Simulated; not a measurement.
One crystal and one scan (energy against volume) at two levels, PBE (plane waves to 420 eV, PAW, scalar-relativistic) and PBEsol (plane waves to 420 eV, PAW, scalar-relativistic), each from its own relaxed cell and on its own mesh.

The crystal is Ba (bcc, W type); the cell is scaled evenly about its relaxed volume V₀.

Energies are smeared free energies. Ba was relaxed with its symmetry unable to fall. The relaxation of Ba began in Cmcm and ended in this group. Both scans cover V/V₀ from 0.900 to 1.100.

```json
[
 {"quantity": "Lattice constant a (Å)", "run 1": "5.021", "run 2": "4.881"},
 {"quantity": "Bulk modulus B₀ (third-order Birch-Murnaghan fit) (GPa)", "run 1": "8.8", "run 2": "9.2"}
]
```

Q: Which run is which level?

A: Run 1 is PBE, run 2 is PBEsol. PBE gives the higher value for: lattice constant a. PBE gives the lower value for: bulk modulus B₀. For the lattice constant a the reference is 4.995 Å (measured, corrected to the static lattice; as given in Gábor I. Csonka, John P. Perdew, Adrienn Ruzsinszky et al., Physical Review B (2009), arXiv:0903.4037): PBE lies nearer. For the bulk modulus B₀ the reference is 9.34 GPa (measured, corrected to the static lattice; as given in H. Levämäki, M. P. J. Punkkinen, K. Kokko et al., Physical Review B (2014), arXiv:1402.3671): within its tolerance of 13.5 % it doesn't tell which level is nearer.  Neither level is exact: the differences show how much the result hangs on the functional.

(A scan under strain: stresses follow from slopes of the energy per volume, elastic moduli from its curvatures.)
